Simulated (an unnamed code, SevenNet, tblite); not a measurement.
# How well does each level of theory give the c axis length of 2H MoSe₂?

Reference value: 12.927 Å (measured, 300 K, not corrected to a static lattice; as tabulated in arXiv:1605.07067).

Question: What do GFN2-xTB, IPEA1-xTB, SevenNet-0, SevenNet-l3i5, LDA, PBE, PBEsol, PBE-D3(BJ), PBE-D4, rVV10, HSE06, PBE0 give, and how far is each from the reference?

Answer: 
| level (code) | value (Å) | difference (%) |
|---|---|---|
| GFN2-xTB (tblite) | 12.878 | -0.38 |
| IPEA1-xTB (tblite) | 12.071 | -6.62 |
| SevenNet-0 (SevenNet) | 14.701 | +13.7 |
| SevenNet-l3i5 (SevenNet) | 14.711 | +13.8 |
| LDA (unnamed code) | 12.742 | -1.43 |
| PBE (unnamed code) | 15.036 | +16.3 |
| PBEsol (unnamed code) | 13.121 | +1.50 |
| PBE-D3(BJ) (unnamed code) | 12.731 | -1.52 |
| PBE-D4 (unnamed code) | 12.801 | -0.97 |
| rVV10 (unnamed code) | 13.121 | +1.50 |
| HSE06 (unnamed code) | 14.597 | +12.9 |
| PBE0 (unnamed code) | 14.605 | +13.0 |

Leaving aside IPEA1-xTB, which was not made for structures: The reference is not for a static lattice or low temperature, so close values are not ranked against it. Off by more than 1.75 % (a bound picked here): SevenNet-0 (+13.7 %), SevenNet-l3i5 (+13.8 %), PBE (+16.3 %), HSE06 (+12.9 %), PBE0 (+13.0 %). PBE, HSE06 and PBE0 lack the dispersion that holds the layers together, so they set the layers too far apart. The two SevenNet potentials learnt from PBE and PBE+U data and share this miss.

The reference has no zero-point or thermal correction, while the calculations are for a static lattice, so the differences are not the levels' errors alone. A static lattice is as a rule a little smaller than the measured one.  GFN2-xTB: the method was fitted mainly to molecules. GFN2-xTB, IPEA1-xTB: the run uses a supercell at the zone centre in place of a k mesh. IPEA1-xTB: this parameter set was refitted to ionisation energies, not structures. LDA, PBE, PBEsol, HSE06, PBE0: the cell comes from a level without a dispersion term, which matters for the spacing of layers, chains or molecules. Cutoffs and k meshes differ between the levels. The unnamed code's density-functional and Hartree–Fock values are scalar-relativistic unless marked +SOC, with PAW data made under PBE.

Machine-learned potentials (SevenNet-0, SevenNet-l3i5) are trained on DFT data, which may include these solids.

Differences are worked out from the printed values.

The unnamed code is a first-principles code.
